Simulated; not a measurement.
# PH (singlet): one geometry, many settings

Aim: run PH (singlet) at one geometry under a spread of methods and options, and see what each costs and gives.

Program: an electronic-structure code, Gaussian basis. Level of theory: the settings change from run to run. These are calculated values, not measurements.

19 further runs of the same task are left out: 7 that didn't finish, 12 set aside as unsound or not needed.

**1. The geometry**

The geometry is a PBE0/def2-TZVP stationary point (not a proven minimum) of the parent state, kept for this charge and spin.

2 atoms, charge 0, spin multiplicity 1.

Atoms are counted from 1 here; the program's logs count them from 0.

Bond lengths: P1–H2 1.428 Å.

**2. HF/def2-SVPD**

The input, in.yaml:

```yaml
crystal:
  periodic: [false, false, false]
  atoms:
    - {symbol: P, position_ang: [0.000000, 0.000000, 0.000000]}
    - {symbol: H, position_ang: [0.000000, 0.000000, 1.428200]}
basis:
  gaussian: {orbitals: def2-SVPD}
magnetization: {spin_polarized: false}
hamiltonian: {xc: hf}
output: {orbitals: {seedname: orbitals}}
```

Started as:

```bash
$ dft run in.yaml --threads 1 --pin off --events-out ev --progress --plain --max-ram 2393MiB
```

The program printed:

```text
Functional definition: HF
  name "HF"
  cite "Fock, Z. Phys. 61, 126 (1930) doi:10.1007/BF01340294"
  parent pbe
  exchange = exact_x
  correlation = 0
330 factors; their error is unknown
mean field evaluation 1: about -9281.2684 eV, gradient 6.1e0 eV
mean field evaluation 2: about -9281.4405 eV, gradient 1.6e0 eV
mean field evaluation 4: about -9281.4557 eV, gradient 8.5e-2 eV
mean field evaluation 8: about -9281.8572 eV, gradient 9.9e-4 eV
mean field -9281.85719659 eV, -341.1019605058 hartree, gradient 2.0e-5 eV, S^2 0.000000; 0 other end points of the search recorded, 0 dependent functions left out
reference -9281.85719659 eV, -341.1019605058 hartree; 8, 8 occupied and 24, 24 virtual orbitals, 330 factors
Total energy: -9281.85719659 eV, -341.1019605058 hartree
```

It took 0.09 s on 1 thread of Arm Neoverse V2, shared host.

**3. CCSD on RHF/cc-pVTZ**

The input, in.yaml:

```yaml
crystal:
  periodic: [false, false, false]
  atoms:
    - {symbol: P, position_ang: [0.000000, 0.000000, 0.000000]}
    - {symbol: H, position_ang: [0.000000, 0.000000, 1.428200]}
basis:
  gaussian: {orbitals: cc-pVTZ}
magnetization: {spin_polarized: false}
correlation: {method: ccsd, electrons: valence}
output: {forces: true}
```

Launched as before.

The program printed (excerpt; [...] marks lines left out):

```text
Functional definition: HF
  name "HF"
  cite "Fock, Z. Phys. 61, 126 (1930) doi:10.1007/BF01340294"
  parent pbe
[...]
268 factors; integrals over basis functions are off by at most 1.1e-3 eV
[...]
mean field -9285.16098837 eV, -341.2233726143 hartree, gradient 8.7e-6 eV, S^2 0.000000; 2 other end points of the search recorded, 0 dependent functions left out; unrestricted orbitals would lower it
[...]
unrestricted determinant -9286.73890816 eV, -341.2813600972 hartree, S^2 1.0362
5 core orbitals not correlated: weight in the atoms' cores, before any rotation towards them, 1.000 or more for the frozen orbitals, at most 0.000 for the correlated occupied ones
reference -9285.16098837 eV, -341.2233726143 hartree; 3, 3 occupied and 40, 40 virtual orbitals, 268 factors
second order -3.37699686 eV of doubles, -0.00000000 eV of singles
cycle   1  -3.91112787 eV  change   -5.3e-1 eV  update   6.5e-2
[...]
cycle  12  -4.25348547 eV  change   -3.5e-6 eV  update   1.5e-6
[...]
Total energy: -9289.41447384 eV, -341.3796853222 hartree
Atom 0 at     0.000000     0.000000     0.000000 Å, force     0.000000    -0.000000     0.079456 eV/Å
Atom 1 at     0.000000     0.000000     1.428200 Å, force    -0.000000     0.000000    -0.079456 eV/Å
Dipole moment:    -0.000000     0.000000     0.099998 e Å
```

It took 0.69 s on 1 thread of Arm Neoverse V2, shared host.

From the report: correlation -4.2535 eV; T1 0.013; largest double amplitude 0.30.

**4. CCSDTQ on RHF/STO-3G**

The input, in.yaml:

```yaml
crystal:
  periodic: [false, false, false]
  atoms:
    - {symbol: P, position_ang: [0.000000, 0.000000, 0.000000]}
    - {symbol: H, position_ang: [0.000000, 0.000000, 1.428200]}
basis:
  gaussian: {orbitals: STO-3G}
magnetization: {spin_polarized: false}
correlation: {method: ccsdtq, electrons: outside_noble_gas}
scf: {lower_state_search: light}
```

The command is unchanged.

The program printed (excerpt; [...] marks lines left out):

```text
Functional definition: HF
  name "HF"
  cite "Fock, Z. Phys. 61, 126 (1930) doi:10.1007/BF01340294"
  parent pbe
[...]
144 factors; integrals over basis functions are off by at most 2.2e-8 eV
[...]
mean field -9179.70634583 eV, -337.3479859810 hartree, gradient 4.1e-7 eV, S^2 0.000000; 2 other end points of the search recorded, 0 dependent functions left out; unrestricted orbitals would lower it
[...]
unrestricted determinant -9181.33819228 eV, -337.4079552316 hartree, S^2 1.0000
5 core orbitals not correlated: weight in the atoms' cores, before any rotation towards them, 1.000 or more for the frozen orbitals, at most 0.000 for the correlated occupied ones
reference -9179.70634583 eV, -337.3479859810 hartree; 3, 3 occupied and 2, 2 virtual orbitals, 144 factors
second order -0.62008508 eV of doubles, -0.00000000 eV of singles
cycle   1  -0.84673278 eV  change   -2.3e-1 eV  update   5.1e-2
[...]
cycle  19  -1.36692264 eV  change   -2.7e-7 eV  update   1.1e-7
WARN: these amplitudes may be one of several solutions (largest doubles amplitude 0.99, level shift 0.00 eV)
WARN: the method's energy lies above the unrestricted determinant's, so it is not that of the lowest state
Total energy: -9181.07326848 eV, -337.3982194616 hartree
```

Run time: 0.36 s. Hardware: 1 thread of Arm Neoverse V2, shared host.

From the report: correlation -1.3669 eV; T1 0.004; largest double amplitude 0.99. The report flags that the cluster equations may have other roots.

**5. CCSD on RHF/cc-pVDZ**

The input, in.yaml:

```yaml
crystal:
  periodic: [false, false, false]
  atoms:
    - {symbol: P, position_ang: [0.000000, 0.000000, 0.000000]}
    - {symbol: H, position_ang: [0.000000, 0.000000, 1.428200]}
basis:
  gaussian: {orbitals: cc-pVDZ}
magnetization: {spin_polarized: false}
correlation: {method: ccsd, electrons: outside_noble_gas, diis_vectors: 1}
scf: {lower_state_search: off}
```

Same command.

The program printed (excerpt; [...] marks lines left out):

```text
Functional definition: HF
  name "HF"
  cite "Fock, Z. Phys. 61, 126 (1930) doi:10.1007/BF01340294"
  parent pbe
[...]
238 factors; integrals over basis functions are off by at most 9.8e-4 eV
[...]
mean field -9284.80637927 eV, -341.2103409703 hartree, gradient 1.0e-6 eV, S^2 0.000000; 0 other end points of the search recorded, 0 dependent functions left out
5 core orbitals not correlated: weight in the atoms' cores, before any rotation towards them, 1.000 or more for the frozen orbitals, at most 0.000 for the correlated occupied ones
reference -9284.80637927 eV, -341.2103409703 hartree; 3, 3 occupied and 15, 15 virtual orbitals, 238 factors
second order -2.58846902 eV of doubles, -0.00000000 eV of singles
cycle   1  -3.10152470 eV  change   -5.1e-1 eV  update   6.3e-2
[...]
cycle  29  -3.46157145 eV  change    3.1e-6 eV  update   1.3e-6
Total energy: -9288.26795072 eV, -341.3375513747 hartree
Checks for a lower state left out: stability, starts, cluster_reference, orbital_swaps, neighbouring_geometries, increment
```

Wall time 0.15 s (1 thread of Arm Neoverse V2, shared host).

From the report: correlation -3.4616 eV; T1 0.011; largest double amplitude 0.38.

**6. MP2 on UHF/def2-SVPD**

The input, in.yaml:

```yaml
crystal:
  periodic: [false, false, false]
  atoms:
    - {symbol: P, position_ang: [0.000000, 0.000000, 0.000000]}
    - {symbol: H, position_ang: [0.000000, 0.000000, 1.428200]}
basis:
  gaussian: {orbitals: def2-SVPD}
magnetization: {spin_polarized: true, initial_magnetization: 0}
correlation: {method: mp2, electrons: outside_noble_gas}
output: {forces: true}
```

Same command.

The program printed (excerpt; [...] marks lines left out):

```text
Functional definition: HF
  name "HF"
  cite "Fock, Z. Phys. 61, 126 (1930) doi:10.1007/BF01340294"
  parent pbe
[...]
296 factors; integrals over basis functions are off by at most 1.3e-3 eV
[...]
mean field -9283.42709586 eV, -341.1596532401 hartree, gradient 1.8e-6 eV, S^2 1.032172; 7 other end points of the search recorded, 0 dependent functions left out
5 core orbitals not correlated: weight in the atoms' cores, before any rotation towards them, 1.000 or more for the frozen orbitals, at most 0.000 for the correlated occupied ones
reference -9283.42709586 eV, -341.1596532401 hartree; 3, 3 occupied and 24, 24 virtual orbitals, 296 factors
second order -2.26947287 eV of doubles, -0.00000000 eV of singles
[...]
Total energy: -9285.69656873 eV, -341.2430548296 hartree
Atom 0 at     0.000000     0.000000     0.000000 Å, force     0.000000    -0.000000     0.063398 eV/Å
Atom 1 at     0.000000     0.000000     1.428200 Å, force    -0.000000    -0.000000    -0.063398 eV/Å
Dipole moment:     0.000000     0.000000     0.088502 e Å
```

Wall time 0.33 s (1 thread of Arm Neoverse V2, shared host).

From the report: ⟨S²⟩ of the determinant 1.032 (pure singlet: 0.00). The determinant is far from a pure spin state, so its energy mixes those of several spin states (harmless only where they are near-degenerate, as at dissociation).

**7. CASSCF(6,3)/cc-pVDZ**

The input, in.yaml:

```yaml
crystal:
  periodic: [false, false, false]
  atoms:
    - {symbol: P, position_ang: [0.000000, 0.000000, 0.000000]}
    - {symbol: H, position_ang: [0.000000, 0.000000, 1.428200]}
basis:
  gaussian: {orbitals: cc-pVDZ, point_charges: [{charge: 1.00, position_ang: [4.061, 0.857, 0.874]}]}
correlation: {active_space: {window: {electrons: 6, orbitals: 3}}}
output: {forces: true}
```

The command is unchanged.

The program printed (excerpt; [...] marks lines left out):

```text
Functional definition: HF
  name "HF"
  cite "Fock, Z. Phys. 61, 126 (1930) doi:10.1007/BF01340294"
  parent pbe
[...]
238 factors; integrals over basis functions are off by at most 9.8e-4 eV
[...]
mean field -9285.03586810 eV, -341.2187745293 hartree, gradient 2.4e-6 eV, S^2 0.000000; 5 other end points of the search recorded, 0 dependent functions left out
reference -9285.03586810 eV, -341.2187745293 hartree; 8, 8 occupied and 15, 15 virtual orbitals, 238 factors
state -9285.03586810 eV, -341.2187745293 hartree
[...]
Total energy: -9285.03586810 eV, -341.2187745293 hartree
Atom 0 at     0.000000     0.000000     0.000000 Å, force     0.292410     0.061708     0.109349 eV/Å
Atom 1 at     0.000000     0.000000     1.428200 Å, force    -0.128776    -0.027176    -0.028843 eV/Å
Dipole moment:    -0.104335    -0.022018     0.110454 e Å
```

Wall time 0.42 s (1 thread of Arm Neoverse V2, shared host).

From the report: 1 determinant; active occupations 2.00, 2.00, 2.00. With so small a space the active step adds no correlation: the energy is the mean field's.

**8. HF/pcseg-2**

The input, in.yaml:

```yaml
crystal:
  periodic: [false, false, false]
  atoms:
    - {symbol: P, position_ang: [0.000000, 0.000000, 0.000000]}
    - {symbol: H, position_ang: [0.000000, 0.000000, 1.428200]}
basis:
  gaussian: {orbitals: pcseg-2}
magnetization: {spin_polarized: false}
hamiltonian: {xc: hf}
scf: {lower_state_search: full}
output: {forces: true, orbitals: {seedname: orbitals}}
```

The command is unchanged.

The program printed:

```text
Functional definition: HF
  name "HF"
  cite "Fock, Z. Phys. 61, 126 (1930) doi:10.1007/BF01340294"
  parent pbe
  exchange = exact_x
  correlation = 0
390 factors; their error is unknown
mean field evaluation 1: about -9284.5697 eV, gradient 7.2e0 eV
mean field evaluation 2: about -9284.7834 eV, gradient 1.9e0 eV
mean field evaluation 4: about -9284.8038 eV, gradient 1.1e-1 eV
mean field evaluation 8: about -9284.9962 eV, gradient 3.5e-5 eV
mean field -9284.99615174 eV, -341.2173149799 hartree, gradient 2.4e-5 eV, S^2 0.000000; 0 other end points of the search recorded, 0 dependent functions left out
the calculation of the forces begins
reference -9284.99615174 eV, -341.2173149799 hartree; 8, 8 occupied and 40, 40 virtual orbitals, 390 factors
Total energy: -9284.99615174 eV, -341.2173149799 hartree
Atom 0 at     0.000000     0.000000     0.000000 Å, force     0.000000     0.000000     0.390403 eV/Å
Atom 1 at     0.000000     0.000000     1.428200 Å, force    -0.000000    -0.000000    -0.390403 eV/Å
Dipole moment:     0.000000     0.000000     0.135043 e Å
```

It took 0.15 s on 1 thread of Arm Neoverse V2, shared host.

**9. CISDT/6-31++G****

The input, in.yaml:

```yaml
crystal:
  periodic: [false, false, false]
  atoms:
    - {symbol: P, position_ang: [0.000000, 0.000000, 0.000000]}
    - {symbol: H, position_ang: [0.000000, 0.000000, 1.428200]}
basis:
  gaussian: {orbitals: "6-31++G**", fitting: {mean_field: def2-universal-jkfit}}
correlation: {active_space: {ras: {orbitals: [3, 0, 21], electrons: 6, max_holes: 3, max_particles: 3}, fixed_orbitals: true}}
accuracy: high
scf: {lower_state_search: off}
```

The command is unchanged.

The program printed:

```text
Functional definition: HF
  name "HF"
  cite "Fock, Z. Phys. 61, 126 (1930) doi:10.1007/BF01340294"
  parent pbe
  exchange = exact_x
  correlation = 0
these checks for a lower state are left out or cut short: stability, starts, cluster_reference, orbital_swaps, neighbouring_geometries, increment
146 factors; integrals over basis functions are off by at most 3.6e-1 eV
mean field evaluation 1: about -9284.1492 eV, gradient 5.9e0 eV
mean field evaluation 2: about -9284.3392 eV, gradient 1.7e0 eV
mean field evaluation 4: about -9284.3566 eV, gradient 5.7e-2 eV
mean field -9284.35662455 eV, -341.1938127893 hartree, gradient 2.3e-8 eV, S^2 0.000000; 0 other end points of the search recorded, 0 dependent functions left out
reference -9284.35662455 eV, -341.1938127893 hartree; 8, 8 occupied and 21, 21 virtual orbitals, 146 factors
state -9287.75766089 eV, -341.3187985694 hartree
Total energy: -9287.75766089 eV, -341.3187985694 hartree
Checks for a lower state left out: stability, starts, cluster_reference, orbital_swaps, neighbouring_geometries, increment
```

It took 0.69 s on 1 thread of Arm Neoverse V2, shared host.

From the report: 20,726 determinants.

**10. CISD/cc-pVTZ**

The input, in.yaml:

```yaml
crystal:
  periodic: [false, false, false]
  atoms:
    - {symbol: P, position_ang: [0.000000, 0.000000, 0.000000]}
    - {symbol: H, position_ang: [0.000000, 0.000000, 1.428200]}
basis:
  gaussian: {orbitals: cc-pVTZ}
correlation: {active_space: {ras: {orbitals: [3, 0, 40], electrons: 6, max_holes: 2, max_particles: 2}, fixed_orbitals: true}}
accuracy: high
output: {forces: true}
```

The command is unchanged.

The program printed (excerpt; [...] marks lines left out):

```text
Functional definition: HF
  name "HF"
  cite "Fock, Z. Phys. 61, 126 (1930) doi:10.1007/BF01340294"
  parent pbe
[...]
622 factors; integrals over basis functions are off by at most 3.8e-9 eV
[...]
mean field -9285.16099125 eV, -341.2233727204 hartree, gradient 7.9e-8 eV, S^2 0.000000; 2 other end points of the search recorded, 0 dependent functions left out
reference -9285.16099125 eV, -341.2233727204 hartree; 8, 8 occupied and 40, 40 virtual orbitals, 622 factors
state -9289.16057857 eV, -341.3703548433 hartree
[...]
Total energy: -9289.16057857 eV, -341.3703548433 hartree
Atom 0 at     0.000000     0.000000     0.000000 Å, force    -0.000000     0.000000     0.152366 eV/Å
Atom 1 at     0.000000     0.000000     1.428200 Å, force     0.000000    -0.000000    -0.152366 eV/Å
Dipole moment:    -0.000000     0.000000     0.101606 e Å
```

Wall time 1.7 s (1 thread of Arm Neoverse V2, shared host).

From the report: 5,279 determinants.

**11. All runs side by side**

 † marks a result that the program doubts.

| level | correlated | functions | energy (eV) | time |
| --- | --- | --- | --- | --- |
| HF/def2-SVPD |  | 32 | -9281.8572 | 0.09 s |
| CCSD on RHF/cc-pVTZ | valence | 48 | -9289.4145 | 0.69 s |
| CCSDTQ on RHF/STO-3G † | outside noble gas | 10 | -9181.0733 | 0.36 s |
| CCSD on RHF/cc-pVDZ | outside noble gas | 23 | -9288.2680 | 0.15 s |
| MP2 on UHF/def2-SVPD | outside noble gas | 32 | -9285.6966 | 0.33 s |
| CASSCF(6,3)/cc-pVDZ (beside a point charge) |  | 23 | -9285.0359 | 0.42 s |
| HF/pcseg-2 |  | 48 | -9284.9962 | 0.15 s |
| CISDT/6-31++G** | outside noble gas | 29 | -9287.7577 | 0.69 s |
| CISD/cc-pVTZ | outside noble gas | 48 | -9289.1606 | 1.7 s |

**12. Results**

```
quantity                 value
    runs                     9
quickest  HF/def2-SVPD, 0.09 s
 slowest   CISD/cc-pVTZ, 1.7 s
```

In words: Total energies in different bases, with other cores or another treatment of relativity can't be set against each other. CISD/cc-pVTZ took 19 times as long as HF/def2-SVPD; the jobs differ in more than the method.
